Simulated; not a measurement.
# RPA@PBE/def2-TZVP run of CH4O (methanol)

What is the vertical ionisation energy of CH4O (methanol) at RPA@PBE/def2-TZVP? 

The results are computed with an electronic-structure code.

55 further runs of the same task are left out: 55 set aside as unsound or not needed.

**The experiment to reproduce.**

NIST CCCBDB quotes, for the gas: vertical ionisation energy 10.96 eV.

The results are compared with them further down.

## Step 1: The system as given

CH4O: 6 atoms, total charge 0, spin state singlet. SMILES: `CO`. The coordinates come from a PBE0-D4/def2-TZVP relaxation.

Bond lengths: C1–O2 1.409 Å, C1–H3 1.090 Å, C1–H4 1.097 Å, C1–H5 1.097 Å, O2–H6 0.959 Å. Angles: C1–O2–H6 108.5°, O2–C1–H3 107.0°, O2–C1–H4 112.4°, O2–C1–H5 112.4°, H3–C1–H4 108.1°, H3–C1–H5 108.1°, H4–C1–H5 108.6°.

## Step 2: The energy at RPA@PBE/def2-TZVP

File job.yaml:

```yaml
basis:
  gaussian: {orbitals: def2-TZVP}
crystal:
  periodic: [false, false, false]
  atoms:
    - symbol: C
      position_ang: [-0.088400, -0.207400, -0.275700]
    - symbol: O
      position_ang: [-0.165000, 0.316500, 1.030100]
    - symbol: H
      position_ang: [-0.864700, -0.968400, -0.360900]
    - symbol: H
      position_ang: [0.878800, -0.683600, -0.479200]
    - symbol: H
      position_ang: [-0.272700, 0.554400, -1.043400]
    - symbol: H
      position_ang: [0.512100, 0.988500, 1.129100]
hamiltonian: {xc: pbe}
correlation: {method: rpa, frozen_orbitals: {C: 1, H: 0, O: 1}}
accuracy: high
```

Launch:

```sh
dft run job.yaml --threads 1 --pin off --max-ram 3480MiB --events-out events.jsonl --progress --plain --runs-dir runs
```

Standard output:

```text
Warning: RAYON_NUM_THREADS=1 ignored (pool sized by the plan → 1); use --threads N
Functional definition: PBE
  name "PBE"
  parameter kappa = 0.804
  parameter beta = 0.06672455060314922
  exchange = pbe_x(kappa = kappa, mu = beta*pi^2/3)
  correlation = pbe_c(beta = beta)
1577 factors; integrals over basis functions are off by at most 3.8e-9 eV
mean field evaluation 1: about -3139.4373 eV, gradient 5.9e1 eV
mean field evaluation 2: about -3139.4334 eV, gradient 5.9e1 eV
mean field evaluation 4: about -3146.0330 eV, gradient 1.5e1 eV
mean field evaluation 8: about -3146.4307 eV, gradient 1.2e-1 eV
mean field evaluation 16: about -3146.4308 eV, gradient 1.0e-6 eV
mean field -3146.43077266 eV, -115.6291981679 hartree, gradient 1.8e-8 eV, S^2 0.000000; 0 other end points of the search recorded, 0 dependent functions left out
2 core orbitals not correlated: weight in the atoms' cores, before any rotation towards them, 1.000 or more for the frozen orbitals, at most 0.000 for the correlated occupied ones
reference -3131.28518199 eV, -115.0726079768 hartree; 7, 7 occupied and 77, 77 virtual orbitals, 1577 factors
Total energy: -3149.50360084 eV, -115.7421225206 hartree
```

Run time: 4.5 s. Hardware: 1 thread of Arm Neoverse V2, shared host; peak memory 0.28 GiB.

## Step 3: The doublet cation

File input.yaml:

```yaml
crystal:
  periodic: [false, false, false]
  atoms:
    - {symbol: C, position_ang: [-0.088400, -0.207400, -0.275700]}
    - {symbol: O, position_ang: [-0.165000, 0.316500, 1.030100]}
    - {symbol: H, position_ang: [-0.864700, -0.968400, -0.360900]}
    - {symbol: H, position_ang: [0.878800, -0.683600, -0.479200]}
    - {symbol: H, position_ang: [-0.272700, 0.554400, -1.043400]}
    - {symbol: H, position_ang: [0.512100, 0.988500, 1.129100]}
basis:
  gaussian: {orbitals: def2-TZVP}
total_charge: 1
magnetization: {spin_polarized: true, initial_magnetization: 1}
hamiltonian: {xc: pbe}
correlation: {method: rpa, frozen_orbitals: {C: 1, H: 0, O: 1}}
accuracy: high
```

Launch:

```sh
dft run input.yaml --threads 1 --pin off --max-ram 3480MiB --events-out events.jsonl --progress --plain --runs-dir runs
```

Standard output:

```text
Warning: RAYON_NUM_THREADS=1 ignored (pool sized by the plan → 1); use --threads N
Functional definition: PBE
  name "PBE"
  parameter kappa = 0.804
  parameter beta = 0.06672455060314922
  exchange = pbe_x(kappa = kappa, mu = beta*pi^2/3)
  correlation = pbe_c(beta = beta)
1577 factors; integrals over basis functions are off by at most 3.8e-9 eV
mean field evaluation 1: about -3123.7808 eV, gradient 5.7e1 eV
mean field evaluation 2: about -3123.7766 eV, gradient 5.7e1 eV
mean field evaluation 4: about -3133.0191 eV, gradient 2.5e1 eV
mean field evaluation 8: about -3135.7844 eV, gradient 1.1e-1 eV
mean field evaluation 16: about -3135.7839 eV, gradient 1.6e-5 eV
mean field -3135.78386766 eV, -115.2379316259 hartree, gradient 6.4e-8 eV, S^2 0.752438; 1 other end points of the search recorded, 0 dependent functions left out
2 core orbitals not correlated: weight in the atoms' cores, before any rotation towards them, 1.000 or more for the frozen orbitals, at most 0.000 for the correlated occupied ones
reference -3120.99109812 eV, -114.6943073723 hartree; 7, 6 occupied and 77, 78 virtual orbitals, 1577 factors
Total energy: -3138.49502658 eV, -115.3375648785 hartree
```

Wall time 6.6 s (1 thread of Arm Neoverse V2, shared host); peak memory 0.31 GiB.

## Step 4: What came out

At RPA@PBE/def2-TZVP, 2 core orbitals frozen:

| quantity | value |
| --- | --- |
| singlet CH4O: total energy | -115.74212 Eh |
| singlet CH4O: RPA correlation energy (valence) | -669.5 mEh |
| doublet cation: total energy | -115.33756 Eh |
| doublet cation: RPA correlation energy (valence) | -643.3 mEh |
| doublet cation: ⟨S²⟩ of the reference determinant | 0.752 |
| vertical ionisation energy (to the doublet cation) | 11.009 eV |

What this shows: The vertical ionisation energy comes to 11.01 eV (254 kcal/mol). The measured vertical value is 10.96 eV (NIST CCCBDB): this level is 0.05 eV (0.4 %) too high.
